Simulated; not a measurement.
YIr (CsCl type, Pm-3m), LDA (plane waves, PAW), all energies at zero smearing, with the estimated change up to a 700 eV cutoff added, with one set of potentials and settings (totals compare only within such a set). Cell of 2 atoms (1 Y, 1 Ir): -15410.508 eV.

| element | reference phase | E (eV/atom) |
|---|---|---|
| Y | P6_3/mmc, 2 atoms in the cell | -3745.5584 |
| Ir | Fm-3m, 1 atoms in the cell | -11663.3971 |

Formation energy per atom, worked out: (-15410.508 − 1×(-3745.5584) − 1×(-11663.3971))/2 = -0.776 eV/atom (-75 kJ per mol of atoms), at 0 K, without zero-point energy or fitted corrections.

Measured, for comparison: ΔH_f (eV/atom) -0.68 [room temperature; 298 K; as given in Amanda Wang, Ryan Kingsbury, Matthew McDermott et al., Scientific Reports (2021), doi:10.1038/s41598-021-94550-5] against -0.78. The calculation is for a static lattice.

The first step of the workflow began from a Materials Project structure, measured or hypothetical; the Crystallography Open Database files this formula in space group No. 221, but the cells were not matched. Whether it is the stable phase at ambient conditions was not checked. The cell was relaxed with LDA under the symmetry of its start; of distortions, only those at the zone centre were tested. No spin polarisation was allowed. The references are the lowest solids computed at this level, not always the standard phases. Spin–orbit coupling is left out wherever it is not named.

Potentials: the later of the program's two PAW sets.
